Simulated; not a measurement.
# AlF (singlet): one geometry, many settings

What do other methods and options give for AlF (singlet) at this geometry, and how long do they take?

Computed with an electronic-structure code, Gaussian basis. Level: the settings change from run to run.

24 further runs of the same task are left out: 10 for a known fault of the program, 4 that didn't finish, 10 set aside as unsound or not needed. Runs told in other sessions of the task aren't counted.

**1. What is computed**

The geometry is a PBE0/def2-TZVPD stationary point (not a proven minimum) of the parent state, kept for this charge and spin.

2 atoms, charge 0, spin multiplicity 1.

Atoms are counted from 1 here; the program's logs count them from 0.

Bond lengths: Al1–F2 1.734 Å.

**2. CCSD/def2-SVP**

File in.yaml:

```yaml
crystal:
  periodic: [false, false, false]
  atoms:
    - {symbol: Al, position_ang: [0.000000, 0.000000, 0.000000]}
    - {symbol: F, position_ang: [0.000000, 0.000000, 1.734200]}
basis:
  gaussian: {orbitals: def2-SVP}
magnetization: {spin_polarized: false}
hamiltonian: {xc: {name: B3LYP}}
correlation: {method: ccsd, electrons: outside_noble_gas, diis_vectors: 4}
accuracy: high
scf: {lower_state_search: off}
```

Started as:

```console
> dft run in.yaml --threads 1 --pin off --events-out ev --progress --plain --max-ram 2393MiB
```

The log of the run, shortened:

```text
Functional definition: B3LYP
  name "B3LYP"
  cite "Stephens, Devlin, Chabalowski & Frisch, J. Phys. Chem. 98, 11623 (1994) doi:10.1021/j100096a001"
  cite "Becke, Phys. Rev. A 38, 3098 (1988) doi:10.1103/PhysRevA.38.3098"
  cite "Lee, Yang & Parr, Phys. Rev. B 37, 785 (1988) doi:10.1103/PhysRevB.37.785"
  cite "Vosko, Wilk & Nusair, Can. J. Phys. 58, 1200 (1980) doi:10.1139/p80-159"
[...]
519 factors; integrals over basis functions are off by at most 3.9e-9 eV
[...]
mean field -9311.49621948 eV, -342.1911745070 hartree, gradient 4.5e-9 eV, S^2 0.000000; 0 other end points of the search recorded, 0 dependent functions left out
6 core orbitals not correlated: weight in the atoms' cores, before any rotation towards them, 1.000 or more for the frozen orbitals, at most 0.000 for the correlated occupied ones
reference -9285.74857297 eV, -341.2449659502 hartree; 5, 5 occupied and 21, 21 virtual orbitals, 519 factors
second order -6.70791239 eV of doubles, -0.21125204 eV of singles
cycle   1  -6.59990557 eV  change    3.1e-1 eV  update   1.1e-1
[...]
cycle  21  -6.94531676 eV  change  -6.5e-11 eV  update  5.7e-10
Total energy: -9292.69388973 eV, -341.5002016335 hartree
Checks for a lower state left out: stability, starts, cluster_reference, orbital_swaps, neighbouring_geometries, increment
```

Run time: 0.48 s. Hardware: 1 thread of Intel Xeon 6975P-C, shared host.

From the report: correlation -6.9453 eV; T1 0.013; largest double amplitude 0.12. The orbitals are Kohn-Sham ones, so correlation energy and T1 don't compare with those on Hartree-Fock orbitals.

**3. MRCISD+Q(relaxed)(4,2)/6-31G**

File in.yaml:

```yaml
crystal:
  periodic: [false, false, false]
  atoms:
    - {symbol: Al, position_ang: [0.000000, 0.000000, 0.000000]}
    - {symbol: F, position_ang: [0.000000, 0.000000, 1.734200]}
basis:
  gaussian: {orbitals: 6-31G}
correlation: {method: fic_mrcisd_q_relaxed, electrons: all, active_space: {window: {electrons: 4, orbitals: 2}}}
```

Launched as before.

The log of the run, shortened:

```text
Functional definition: HF
  name "HF"
  cite "Fock, Z. Phys. 61, 126 (1930) doi:10.1007/BF01340294"
  parent pbe
[...]
216 factors; integrals over basis functions are off by at most 2.7e-4 eV
[...]
mean field -9289.23989711 eV, -341.3732697459 hartree, gradient 2.7e-6 eV, S^2 0.000000; 0 other end points of the search recorded, 0 dependent functions left out
reference -9289.23989711 eV, -341.3732697459 hartree; 11, 11 occupied and 11, 11 virtual orbitals, 216 factors
state -9289.23989711 eV, -341.3732697459 hartree
contracted CI cycle   1: correlation 0.00000000 eV, 0.0000000000 hartree, residual 2.21e1 eV
contracted CI cycle   2: correlation -4.00474725 eV, -0.1471717469 hartree, residual 3.52e0 eV
contracted CI cycle   3: correlation -4.23848945 eV, -0.1557616142 hartree, residual 1.62e0 eV
contracted CI cycle   4: correlation -4.28053773 eV, -0.1573068601 hartree, residual 4.43e-1 eV
contracted CI cycle   5: correlation -4.28397542 eV, -0.1574331928 hartree, residual 1.57e-1 eV
contracted CI cycle   6: correlation -4.28430013 eV, -0.1574451259 hartree, residual 4.78e-2 eV
contracted CI cycle   7: correlation -4.28433558 eV, -0.1574464286 hartree, residual 1.47e-2 eV
contracted CI cycle   8: correlation -4.28433807 eV, -0.1574465201 hartree, residual 4.18e-3 eV
contracted CI cycle   9: correlation -4.28433836 eV, -0.1574465307 hartree, residual 1.53e-3 eV
state -9289.23989711 eV, -341.3732697459 hartree; corrected -9293.82143835 eV, -341.5416382810 hartree
WARN: 2 active orbitals are nearly empty or full. The corrections depend on them more than the energy does, and are more stable in an active space without them
Total energy: -9293.82143835 eV, -341.5416382810 hartree
```

Wall time 0.36 s (1 thread of Intel Xeon 6975P-C, shared host).

From the report: 1 determinant; active occupations 2.00, 2.00. The report marks this result as in doubt.

**4. MP2 on RHF/aug-cc-pVDZ**

File in.yaml:

```yaml
crystal:
  periodic: [false, false, false]
  atoms:
    - {symbol: Al, position_ang: [0.000000, 0.000000, 0.000000]}
    - {symbol: F, position_ang: [0.000000, 0.000000, 1.734200]}
basis:
  gaussian: {orbitals: aug-cc-pVDZ}
magnetization: {spin_polarized: false}
correlation: {method: mp2, electrons: outside_noble_gas}
output: {forces: true}
```

Launched as before.

The log of the run, shortened:

```text
Functional definition: HF
  name "HF"
  cite "Fock, Z. Phys. 61, 126 (1930) doi:10.1007/BF01340294"
  parent pbe
[...]
482 factors; integrals over basis functions are off by at most 6.1e-4 eV
[...]
mean field -9290.99136331 eV, -341.4376349414 hartree, gradient 7.9e-7 eV, S^2 0.000000; 0 other end points of the search recorded, 0 dependent functions left out
6 core orbitals not correlated: weight in the atoms' cores, before any rotation towards them, 1.000 or more for the frozen orbitals, at most 0.000 for the correlated occupied ones
reference -9290.99136331 eV, -341.4376349414 hartree; 5, 5 occupied and 39, 39 virtual orbitals, 482 factors
second order -7.03573729 eV of doubles, -0.00000000 eV of singles
[...]
Total energy: -9298.02710060 eV, -341.6961935178 hartree
Atom 0 at     0.000000     0.000000     0.000000 Å, force     0.000000    -0.000000     0.588102 eV/Å
Atom 1 at     0.000000     0.000000     1.734200 Å, force    -0.000000     0.000000    -0.588102 eV/Å
Dipole moment:    -0.000000    -0.000000    -0.384525 e Å
```

It took 0.33 s on 1 thread of Intel Xeon 6975P-C, shared host.

**5. HF/aug-cc-pVDZ**

in.yaml, as its differences from that of step 4:

```diff
@@ -8,3 +8,3 @@
 magnetization: {spin_polarized: false}
-correlation: {method: mp2, electrons: outside_noble_gas}
-output: {forces: true}
+hamiltonian: {xc: hf, pseudopotentials: {relativity: scalar}}
+output: {forces: true, orbitals: {seedname: orbitals}}
```

The command is unchanged.

The log of the run:

```text
Functional definition: HF
  name "HF"
  cite "Fock, Z. Phys. 61, 126 (1930) doi:10.1007/BF01340294"
  parent pbe
  exchange = exact_x
  correlation = 0
482 factors; integrals over basis functions are off by at most 6.1e-4 eV
mean field evaluation 1: about -9301.8209 eV, gradient 3.3e1 eV
mean field evaluation 2: about -9301.8217 eV, gradient 3.3e1 eV
mean field evaluation 4: about -9303.9234 eV, gradient 1.4e0 eV
mean field evaluation 8: about -9303.9385 eV, gradient 7.0e-4 eV
mean field -9303.93850846 eV, -341.9134337498 hartree, gradient 1.7e-5 eV, S^2 0.000000; 0 other end points of the search recorded, 0 dependent functions left out
the calculation of the forces begins
reference -9303.93850846 eV, -341.9134337498 hartree; 11, 11 occupied and 39, 39 virtual orbitals, 482 factors
Total energy: -9303.93850846 eV, -341.9134337498 hartree
Relativity: scalar
Atom 0 at     0.000000     0.000000     0.000000 Å, force    -0.000000     0.000000     1.385250 eV/Å
Atom 1 at     0.000000     0.000000     1.734200 Å, force     0.000000    -0.000000    -1.385250 eV/Å
Dipole moment:    -0.000000    -0.000000    -0.391843 e Å
```

Wall time 0.27 s (1 thread of Intel Xeon 6975P-C, shared host).

**6. BCCD on UHF/6-31++G****

File in.yaml:

```yaml
crystal:
  periodic: [false, false, false]
  atoms:
    - {symbol: Al, position_ang: [0.000000, 0.000000, 0.000000]}
    - {symbol: F, position_ang: [0.000000, 0.000000, 1.734200]}
basis:
  gaussian: {orbitals: "6-31++G**", fitting: {mean_field: def2-universal-jkfit}, point_charges: [{charge: 0.50, position_ang: [4.974, 0.638, 0.768]}]}
magnetization: {spin_polarized: true, initial_magnetization: 0}
correlation: {method: bccd, electrons: outside_noble_gas}
scf: {lower_state_search: off}
output: {forces: true}
```

Same command.

The log of the run, shortened:

```text
Functional definition: HF
  name "HF"
  cite "Fock, Z. Phys. 61, 126 (1930) doi:10.1007/BF01340294"
  parent pbe
[...]
205 factors; integrals over basis functions are off by at most 3.9e-2 eV
[...]
mean field -9290.33841893 eV, -341.4136396782 hartree, gradient 7.7e-7 eV, S^2 0.000000; 0 other end points of the search recorded, 0 dependent functions left out
6 core orbitals not correlated: weight in the atoms' cores, before any rotation towards them, 1.000 or more for the frozen orbitals, at most 0.000 for the correlated occupied ones
reference -9290.33841893 eV, -341.4136396782 hartree; 5, 5 occupied and 31, 31 virtual orbitals, 205 factors
second order -6.23634289 eV of doubles, -0.00000000 eV of singles
cycle   1  -6.18308922 eV  change    5.3e-2 eV  update   9.7e-2
[...]
cycle  14  -6.49950231 eV  change    1.7e-7 eV  update   1.0e-7
[...]
Total energy: -9296.83792124 eV, -341.6524919826 hartree
Atom 0 at     0.000000     0.000000     0.000000 Å, force    -0.072886    -0.009349     0.947596 eV/Å
Atom 1 at     0.000000     0.000000     1.734200 Å, force     0.066213     0.008493    -0.971711 eV/Å
Dipole moment:    -0.100826    -0.012933    -0.442845 e Å
Checks for a lower state left out: starts, cluster_reference, orbital_swaps, neighbouring_geometries, increment
```

Wall time 1 s (1 thread of Intel Xeon 6975P-C, shared host).

From the report: ⟨S²⟩ of the determinant 0.000 (pure singlet: 0.00); correlation -6.4995 eV; largest double amplitude 0.08.

**7. CCSD on UHF/aug-cc-pVDZ**

File in.yaml:

```yaml
crystal:
  periodic: [false, false, false]
  atoms:
    - {symbol: Al, position_ang: [0.000000, 0.000000, 0.000000]}
    - {symbol: F, position_ang: [0.000000, 0.000000, 1.734200]}
basis:
  gaussian: {orbitals: aug-cc-pVDZ}
magnetization: {spin_polarized: true, initial_magnetization: 0}
correlation: {method: ccsd, electrons: outside_noble_gas}
output: {forces: true}
```

The command is unchanged.

The log of the run, shortened:

```text
Functional definition: HF
  name "HF"
  cite "Fock, Z. Phys. 61, 126 (1930) doi:10.1007/BF01340294"
  parent pbe
[...]
482 factors; integrals over basis functions are off by at most 6.1e-4 eV
[...]
mean field -9290.99136331 eV, -341.4376349414 hartree, gradient 5.6e-6 eV, S^2 0.000000; 4 other end points of the search recorded, 0 dependent functions left out
6 core orbitals not correlated: weight in the atoms' cores, before any rotation towards them, 1.000 or more for the frozen orbitals, at most 0.000 for the correlated occupied ones
reference -9290.99136331 eV, -341.4376349414 hartree; 5, 5 occupied and 39, 39 virtual orbitals, 482 factors
second order -7.03573737 eV of doubles, -0.00000000 eV of singles
cycle   1  -7.04752273 eV  change   -1.2e-2 eV  update   9.4e-2
[...]
cycle  14  -7.35743348 eV  change    2.8e-7 eV  update   9.1e-8
[...]
Total energy: -9298.34879679 eV, -341.7080156348 hartree
Atom 0 at     0.000000     0.000000     0.000000 Å, force     0.000000     0.000000     0.748655 eV/Å
Atom 1 at     0.000000     0.000000     1.734200 Å, force     0.000000     0.000000    -0.748655 eV/Å
Dipole moment:     0.000000     0.000000    -0.399127 e Å
```

Wall time 2.1 s (1 thread of Intel Xeon 6975P-C, shared host).

From the report: ⟨S²⟩ of the determinant 0.000 (pure singlet: 0.00); correlation -7.3574 eV; T1 0.018; largest double amplitude 0.07.

**8. BCCD/def2-SVPD**

File in.yaml:

```yaml
crystal:
  periodic: [false, false, false]
  atoms:
    - {symbol: Al, position_ang: [0.000000, 0.000000, 0.000000]}
    - {symbol: F, position_ang: [0.000000, 0.000000, 1.734200]}
basis:
  gaussian: {orbitals: def2-SVPD}
magnetization: {spin_polarized: true, initial_magnetization: 0}
hamiltonian: {xc: {name: PBE}}
correlation: {method: bccd, electrons: valence}
accuracy: high
```

Launched as before.

The log of the run, shortened:

```text
Functional definition: PBE
  name "PBE"
  cite "Perdew, Burke & Ernzerhof, Phys. Rev. Lett. 77, 3865 (1996) doi:10.1103/PhysRevLett.77.3865"
  parent pbe
[...]
782 factors; integrals over basis functions are off by at most 3.3e-9 eV
[...]
mean field -9305.05917491 eV, -341.9546174822 hartree, gradient 1.5e-8 eV, S^2 0.000000; 0 other end points of the search recorded, 0 dependent functions left out
6 core orbitals not correlated: weight in the atoms' cores, before any rotation towards them, 1.000 or more for the frozen orbitals, at most 0.000 for the correlated occupied ones
reference -9285.89751342 eV, -341.2504394109 hartree; 5, 5 occupied and 36, 36 virtual orbitals, 782 factors
second order -7.22935318 eV of doubles, -0.34768246 eV of singles
cycle   1  -7.04275496 eV  change    5.1e-1 eV  update   1.2e-1
[...]
cycle  22  -7.47432486 eV  change  -5.4e-10 eV  update  3.9e-10
Total energy: -9293.37183828 eV, -341.5251157833 hartree
```

Wall time 2.6 s (1 thread of Intel Xeon 6975P-C, shared host).

From the report: ⟨S²⟩ of the determinant 0.000 (pure singlet: 0.00); correlation -7.4743 eV; largest double amplitude 0.12.

**9. CCSD on UHF/def2-mTZVP**

File in.yaml:

```yaml
crystal:
  periodic: [false, false, false]
  atoms:
    - {symbol: Al, position_ang: [0.000000, 0.000000, 0.000000]}
    - {symbol: F, position_ang: [0.000000, 0.000000, 1.734200]}
basis:
  gaussian: {orbitals: def2-mTZVP}
magnetization: {spin_polarized: true, initial_magnetization: 0}
correlation: {method: ccsd, electrons: outside_noble_gas}
output: {forces: true}
```

Same command.

The log of the run, shortened:

```text
Functional definition: HF
  name "HF"
  cite "Fock, Z. Phys. 61, 126 (1930) doi:10.1007/BF01340294"
  parent pbe
[...]
338 factors; integrals over basis functions are off by at most 1.2e-3 eV
[...]
mean field -9291.75479976 eV, -341.4656907135 hartree, gradient 2.2e-6 eV, S^2 0.000000; 2 other end points of the search recorded, 0 dependent functions left out
6 core orbitals not correlated: weight in the atoms' cores, before any rotation towards them, 1.000 or more for the frozen orbitals, at most 0.000 for the correlated occupied ones
reference -9291.75479976 eV, -341.4656907135 hartree; 5, 5 occupied and 30, 30 virtual orbitals, 338 factors
second order -6.67022909 eV of doubles, -0.00000000 eV of singles
cycle   1  -6.59416339 eV  change    7.6e-2 eV  update   9.0e-2
[...]
cycle  12  -6.89830845 eV  change   -6.5e-7 eV  update   2.4e-7
[...]
Total energy: -9298.65310821 eV, -341.7191988732 hartree
Atom 0 at     0.000000     0.000000     0.000000 Å, force    -0.000000     0.000000     1.375386 eV/Å
Atom 1 at     0.000000     0.000000     1.734200 Å, force     0.000000    -0.000000    -1.375386 eV/Å
Dipole moment:     0.000000    -0.000000    -0.439219 e Å
```

Run time: 0.99 s. Hardware: 1 thread of Intel Xeon 6975P-C, shared host.

From the report: ⟨S²⟩ of the determinant 0.000 (pure singlet: 0.00); correlation -6.8983 eV; T1 0.018; largest double amplitude 0.11.

**10. BCCD on UHF/aug-cc-pVDZ**

File in.yaml:

```yaml
crystal:
  periodic: [false, false, false]
  atoms:
    - {symbol: Al, position_ang: [0.000000, 0.000000, 0.000000]}
    - {symbol: F, position_ang: [0.000000, 0.000000, 1.734200]}
basis:
  gaussian: {orbitals: aug-cc-pVDZ}
magnetization: {spin_polarized: true, initial_magnetization: 0}
correlation: {method: bccd, electrons: outside_noble_gas, diis_vectors: 1}
accuracy: high
output: {forces: true}
```

Launched as before.

The log of the run, shortened:

```text
Functional definition: HF
  name "HF"
  cite "Fock, Z. Phys. 61, 126 (1930) doi:10.1007/BF01340294"
  parent pbe
[...]
898 factors; integrals over basis functions are off by at most 3.0e-9 eV
[...]
mean field -9290.99143120 eV, -341.4376374365 hartree, gradient 5.6e-8 eV, S^2 0.000000; 4 other end points of the search recorded, 0 dependent functions left out
6 core orbitals not correlated: weight in the atoms' cores, before any rotation towards them, 1.000 or more for the frozen orbitals, at most 0.000 for the correlated occupied ones
reference -9290.99143120 eV, -341.4376374365 hartree; 5, 5 occupied and 39, 39 virtual orbitals, 898 factors
second order -7.03577810 eV of doubles, -0.00000000 eV of singles
cycle   1  -7.02239354 eV  change    1.3e-2 eV  update   9.4e-2
[...]
cycle  28  -7.32874133 eV  change   -1.0e-9 eV  update   1.0e-9
[...]
Total energy: -9298.32017253 eV, -341.7069637128 hartree
Atom 0 at     0.000000     0.000000     0.000000 Å, force     0.000000    -0.000000     0.784776 eV/Å
Atom 1 at     0.000000     0.000000     1.734200 Å, force    -0.000000     0.000000    -0.784776 eV/Å
Dipole moment:    -0.000000     0.000000    -0.402373 e Å
```

Wall time 7 s (1 thread of Intel Xeon 6975P-C, shared host); peak memory 0.35 GiB.

From the report: ⟨S²⟩ of the determinant 0.000 (pure singlet: 0.00); correlation -7.3287 eV; largest double amplitude 0.07.

**11. All runs side by side**

Where basis and cores are those of an earlier RCCSDT(Q)/aug-cc-pVDZ run (-9298.5529 eV), and the records show the same count of frozen orbitals and kind of state, the miss against it is given; a blank cell means that this couldn't be shown. † marks a result that the program doubts.

```
                                        level         correlated  functions  energy (eV)  from RCCSDT(Q) (meV)    time
            CCSD/def2-SVP (on B3LYP orbitals)  outside noble gas         32   -9292.6939                        0.48 s
               MRCISD+Q(relaxed)(4,2)/6-31G †                all         22   -9293.8214                        0.36 s
                       MP2 on RHF/aug-cc-pVDZ  outside noble gas         50   -9298.0271                 525.8  0.33 s
              HF/aug-cc-pVDZ (relativity set)                            50   -9303.9385                        0.27 s
BCCD on UHF/6-31++G** (beside a point charge)  outside noble gas         42   -9296.8379                           1 s
                      CCSD on UHF/aug-cc-pVDZ  outside noble gas         50   -9298.3488                 204.1   2.1 s
             BCCD/def2-SVPD (on PBE orbitals)            valence         47   -9293.3718                         2.6 s
                       CCSD on UHF/def2-mTZVP  outside noble gas         41   -9298.6531                        0.99 s
                      BCCD on UHF/aug-cc-pVDZ  outside noble gas         50   -9298.3202                 232.7     7 s
```

**12. Outcome**

| quantity | value |
| --- | --- |
| runs | 9 |
| quickest | HF/aug-cc-pVDZ (relativity set), 0.27 s |
| slowest | BCCD on UHF/aug-cc-pVDZ, 7 s |

**Reading.** Total energies in different bases, with other cores or another treatment of relativity can't be set against each other. BCCD on UHF/aug-cc-pVDZ took 26 times as long as HF/aug-cc-pVDZ (relativity set); the jobs differ in more than the method. Among the correlated runs with a miss given, it spans +204 to +526 meV.
